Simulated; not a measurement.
**CH₅SSi+ (SMILES [SiH2]=C[SH2+]): functionals against CCSD(T) at one geometry**

Aim: energy, forces and dipole at a structure displaced at random from a GFN2-xTB minimum, from CCSD(T) and from density functionals.

Method: single points in def2-TZVPP; program: unnamed code, Gaussian basis.

Cores are frozen in the correlated methods.

## 1. Starting geometry

SMILES `[SiH2]=C[SH2+]`, 8 atoms, charge 1, spin multiplicity 1.

Atoms are counted from 1 here; the program's logs count them from 0.

Bond lengths: Si1–C2 1.813 Å, Si1–H4 1.525 Å, Si1–H5 1.431 Å, C2–S3 1.769 Å, C2–H6 1.107 Å, S3–H7 1.333 Å, S3–H8 1.285 Å. Angles: C2–Si1–H4 117.9°, C2–Si1–H5 118.8°, H4–Si1–H5 123.2°, Si1–C2–S3 125.5°, Si1–C2–H6 120.9°, S3–C2–H6 113.6°, C2–S3–H7 102.8°, C2–S3–H8 103.4°, H7–S3–H8 93.0°.

Geometry (Å):

```xyz
8

Si   -0.89570    1.01460   -0.96860
C     0.12420    0.26020    0.32610
S     0.60200   -1.44140    0.39590
H    -1.36000    0.12820   -2.11930
H    -1.17540    2.41560   -0.89560
H     0.53290    0.86900    1.15500
H     1.91250   -1.36990    0.62770
H     0.33670   -1.77470    1.60850
```

## 2. CCSD(T)/def2-TZVPP

File run/in.yaml:

```yaml
crystal:
  periodic: [false, false, false]
  atoms:
    - {symbol: Si, position_ang: [-0.895700, 1.014600, -0.968600]}
    - {symbol: C, position_ang: [0.124200, 0.260200, 0.326100]}
    - {symbol: S, position_ang: [0.602000, -1.441400, 0.395900]}
    - {symbol: H, position_ang: [-1.360000, 0.128200, -2.119300]}
    - {symbol: H, position_ang: [-1.175400, 2.415600, -0.895600]}
    - {symbol: H, position_ang: [0.532900, 0.869000, 1.155000]}
    - {symbol: H, position_ang: [1.912500, -1.369900, 0.627700]}
    - {symbol: H, position_ang: [0.336700, -1.774700, 1.608500]}
basis:
  gaussian: {orbitals: def2-TZVPP}
total_charge: 1
correlation: {method: ccsd_t}
output: {forces: true}
```

The command line of these runs was not kept.

The program printed, shortened:

```text
Functional definition: HF
  name "HF"
  cite "Fock, Z. Phys. 61, 126 (1930) doi:10.1007/BF01340294"
  parent pbe
[...]
1053 factors; integrals over basis functions are off by at most 1.1e-3 eV
[...]
mean field -19781.22032315 eV, -726.9464386831 hartree, gradient 1.4e-6 eV, S^2 0.000000; 0 other end points of the search recorded, 0 dependent functions left out
11 core orbitals not correlated: weight in the atoms' cores, before any rotation towards them, 1.000 or more for the frozen orbitals, at most 0.000 for the correlated occupied ones
reference -19781.22032315 eV, -726.9464386831 hartree; 9, 9 occupied and 165, 165 virtual orbitals, 1053 factors
second order -12.43058794 eV of doubles, -0.00000000 eV of singles
cycle   1  -13.14840572 eV  change   -7.2e-1 eV  update   9.0e-2
[...]
cycle  11  -13.64270563 eV  change   -4.9e-6 eV  update   5.2e-6
perturbative correction -0.62232968 eV, -0.0228701939 hartree
[...]
Total energy: -19795.48535846 eV, -727.4706690616 hartree
Atom 0 at    -0.895700     1.014600    -0.968600 Å, force     1.214001    -2.597918     0.672534 eV/Å
Atom 1 at     0.124200     0.260200     0.326100 Å, force    -0.574900     0.991396    -0.591131 eV/Å
Atom 2 at     0.602000    -1.441400     0.395900 Å, force    -0.309176     1.069936    -2.104217 eV/Å
Atom 3 at    -1.360000     0.128200    -2.119300 Å, force     0.214533     0.669111     0.742338 eV/Å
Atom 4 at    -1.175400     2.415600    -0.895600 Å, force    -0.159882     0.672534     0.042890 eV/Å
Atom 5 at     0.532900     0.869000     1.155000 Å, force    -0.353293    -0.377341    -0.558451 eV/Å
Atom 6 at     1.912500    -1.369900     0.627700 Å, force     0.439732     0.029817     0.005406 eV/Å
Atom 7 at     0.336700    -1.774700     1.608500 Å, force    -0.471016    -0.457536     1.790631 eV/Å
Dipole moment:     0.145791    -0.132298     0.164476 e Å
```

Wall time 75 s (4 threads, shared host); peak memory 3.4 GiB.

## 3. PBE0-D4/def2-TZVPP

run/in.yaml: that of step 2 with these lines changed.

```diff
@@ -14,3 +14,3 @@
 total_charge: 1
-correlation: {method: ccsd_t}
-output: {forces: true}
+hamiltonian: {xc: pbe0, dispersion: d4}
+output: {forces: true, orbitals: {seedname: orbitals}}
```

The log in run was not kept; the run's report gives a total energy of -19814.554193 eV.

It took 3.1 s on 4 threads, shared host; peak memory 0.41 GiB.

## 4. wB97M-V/def2-TZVPP

run/in.yaml: that of step 3 with these lines changed.

```diff
@@ -14,3 +14,3 @@
 total_charge: 1
-hamiltonian: {xc: pbe0, dispersion: d4}
-output: {forces: true, orbitals: {seedname: orbitals}}
+hamiltonian: {xc: {name: wB97M-V}}
+output: {forces: true}
```

The log in run was not kept; the run's report gives a total energy of -19820.922070 eV.

Run time: 6 s. Hardware: 4 threads, shared host; peak memory 0.52 GiB.

## 5. r2SCAN-D4/def2-TZVPP

run/in.yaml: that of step 4 with these lines changed.

```diff
@@ -14,3 +14,3 @@
 total_charge: 1
-hamiltonian: {xc: {name: wB97M-V}}
+hamiltonian: {xc: r2scan, dispersion: d4}
 output: {forces: true}
```

The log in run was not kept; the run's report gives a total energy of -19820.789410 eV.

It took 2.4 s on 4 threads, shared host; peak memory 0.24 GiB.

## 6. PBE-D4/def2-TZVPP

run/in.yaml: that of step 5 with these lines changed.

```diff
@@ -14,3 +14,3 @@
 total_charge: 1
-hamiltonian: {xc: r2scan, dispersion: d4}
+hamiltonian: {xc: pbe, dispersion: d4}
 output: {forces: true}
```

The log in run was not kept; the run's report gives a total energy of -19812.827067 eV.

It took 1.4 s on 4 threads, shared host; peak memory 0.22 GiB.

## 7. SPW92/def2-TZVPP

run/in.yaml: that of step 6 with these lines changed.

```diff
@@ -14,3 +14,3 @@
 total_charge: 1
-hamiltonian: {xc: pbe, dispersion: d4}
+hamiltonian: {xc: lda}
 output: {forces: true}
```

The program printed, shortened:

```text
Functional definition: SPW92
  name "SPW92"
  cite "Dirac, Proc. Camb. Phil. Soc. 26, 376 (1930) doi:10.1017/S0305004100016108"
  cite "Slater, Phys. Rev. 81, 385 (1951) doi:10.1103/PhysRev.81.385"
  cite "Perdew & Wang, Phys. Rev. B 45, 13244 (1992) doi:10.1103/PhysRevB.45.13244"
[...]
1047 factors; their error is unknown
[...]
mean field -19743.19341837 eV, -725.5489757081 hartree, gradient 1.5e-5 eV, S^2 0.000000; 0 other end points of the search recorded, 0 dependent functions left out
[...]
reference -19743.19345726 eV, -725.5489771370 hartree; 20, 20 occupied and 165, 165 virtual orbitals, 1047 factors
Total energy: -19743.19345726 eV, -725.5489771370 hartree
Atom 0 at    -0.895700     1.014600    -0.968600 Å, force     1.414937    -2.776598     0.963704 eV/Å
Atom 1 at     0.124200     0.260200     0.326100 Å, force    -0.655808     0.321179    -0.961178 eV/Å
Atom 2 at     0.602000    -1.441400     0.395900 Å, force    -0.937211     1.734885    -2.809414 eV/Å
Atom 3 at    -1.360000     0.128200    -2.119300 Å, force     0.139168     0.446114     0.511023 eV/Å
Atom 4 at    -1.175400     2.415600    -0.895600 Å, force    -0.190061     0.993728     0.105680 eV/Å
Atom 5 at     0.532900     0.869000     1.155000 Å, force    -0.220880    -0.151008    -0.283796 eV/Å
Atom 6 at     1.912500    -1.369900     0.627700 Å, force     0.958655     0.030212     0.164608 eV/Å
Atom 7 at     0.336700    -1.774700     1.608500 Å, force    -0.508799    -0.598513     2.309373 eV/Å
Dipole moment:     0.143130    -0.098022     0.169317 e Å
```

Run time: 1.4 s. Hardware: 4 threads, shared host; peak memory 0.21 GiB.

## 8. B97M-V/def2-TZVPP

run/in.yaml: that of step 7 with these lines changed.

```diff
@@ -14,3 +14,3 @@
 total_charge: 1
-hamiltonian: {xc: lda}
+hamiltonian: {xc: {name: B97M-V}}
 output: {forces: true}
```

The log in run was not kept; the run's report gives a total energy of -19818.157827 eV.

Wall time 6.5 s (4 threads, shared host); peak memory 0.28 GiB.

## 9. The levels compared

```csv
method,RMS force component (eV/Å),RMS error against CCSD(T) (eV/Å),angle to CCSD(T) forces (°)
CCSD(T),0.956,reference,reference
PBE0-D4,1.062,0.179,8.2
wB97M-V,1.032,0.132,6.2
r2SCAN-D4,1.041,0.145,6.7
PBE-D4,1.068,0.239,12.0
SPW92,1.163,0.355,15.8
B97M-V,1.020,0.149,7.8
```

Energy less the free neutral atoms in their ground states at the same level (atoms from separate runs):

Differences are taken before rounding.

```
      method                    rung  energy less atoms (eV)  from CCSD(T) (eV)
       SPW92                     LDA                 -20.911             -4.145
      PBE-D4                     GGA                 -17.760             -0.993
   r2SCAN-D4                meta-GGA                 -17.498             -0.732
      B97M-V                meta-GGA                 -17.595             -0.828
     PBE0-D4                  hybrid                 -17.352             -0.585
     wB97M-V  range-separated hybrid                 -17.559             -0.793
Hartree-Fock            wavefunction                 -10.941             +5.825
         MP2            wavefunction                 -16.877             -0.110
        CCSD            wavefunction                 -16.396             +0.370
     CCSD(T)            wavefunction                 -16.766                  0
```

Cost and force error (times from a shared host):

```
   method   time  RMS force error (eV/Å)
  CCSD(T)   75 s                       0
  PBE0-D4  3.1 s                   0.179
  wB97M-V    6 s                   0.132
r2SCAN-D4  2.4 s                   0.145
   PBE-D4  1.4 s                   0.239
    SPW92  1.4 s                   0.355
   B97M-V  6.5 s                   0.149
```

## 10. Outcome

```
                                  quantity                                                                                        value
energy less free atoms, CCSD(T)/def2-TZVPP                                                                                   -16.766 eV
                       RMS force component                                                         0.956 to 1.163 eV/Å over the methods
                           RMS force error  PBE0-D4 0.179, wB97M-V 0.132, r2SCAN-D4 0.145, PBE-D4 0.239, SPW92 0.355, B97M-V 0.149 eV/Å
                    HOMO and LUMO, PBE0-D4                                                                          -12.16 and -6.97 eV
                             T1 diagnostic                                                                                        0.016
```

What this shows: Against CCSD(T) the functionals' energies less atoms differ by -4.145 to -0.585 eV, PBE-D4 by -0.993 eV. A larger basis would deepen the CCSD(T) value, while the functionals are nearly converged already, so the order here is not reliable. On forces the order runs from wB97M-V to SPW92. Frozen-core CCSD(T) forces in triple zeta carry basis errors of their own, and this is one geometry, so small gaps rank nothing.
